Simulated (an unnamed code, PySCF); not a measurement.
Ladder of methods for the bulk modulus of zinc-blende AlAs

Reference value: 75 GPa (measured, 0 K value with the zero-point phonon effect removed; as tabulated in Mejia-Rodriguez and Trickey (2018), arXiv:1807.09216).

```csv
level (code),value (GPa),cell (Å³/atom)
LDA (unnamed code),75.5,22.30
PBE (unnamed code),67.1,23.50
RPBE (unnamed code),?,24.04
PBEsol-D3(BJ) (unnamed code),76.6,22.23
HSE06 (unnamed code),75.8,22.93
PBE0-D3(BJ) (unnamed code),?,22.16
Hartree–Fock (unnamed code),80.9,23.70
CCSD (PySCF),?,22.38
CCSD(T) (PySCF),77.6 ± 2,22.46
```

Q: Complete the blanks.

A: 
- RPBE (unnamed code), value (GPa): 63.4
- PBE0-D3(BJ) (unnamed code), value (GPa): 82.6
- CCSD (PySCF), value (GPa): 78.6 ± 2

Errors against the reference: LDA +0.7 %, PBE -10.5 %, RPBE -15.5 %, PBEsol-D3(BJ) +2.1 %, HSE06 +1.1 %, PBE0-D3(BJ) +10.1 %, Hartree–Fock +7.9 %, CCSD +4.8 %, CCSD(T) +3.5 %.

Once the reference is moved by up to 5.0 % (a margin picked here for doubts on the reference and the settings) and values within 1.7 % count as equal, the nearest can be LDA (+0.7 %), HSE06 (+1.1 %), PBEsol-D3(BJ) (+2.1 %), CCSD(T) (+3.5 %), CCSD (+4.8 %) or PBE (-10.5 %). By the same margin the farthest can be RPBE (-15.5 %) or PBE0-D3(BJ) (+10.1 %).

A ± on a computed value is a rough bar: the spread of its extrapolation, a floor set from checks against published values, or a statistical error. Each level is taken at its own relaxed cell. Cutoffs and k meshes differ between the levels. The unnamed code's density-functional and Hartree–Fock values are scalar-relativistic unless marked +SOC, with PAW data made under PBE.

Differences are worked out from the printed values.
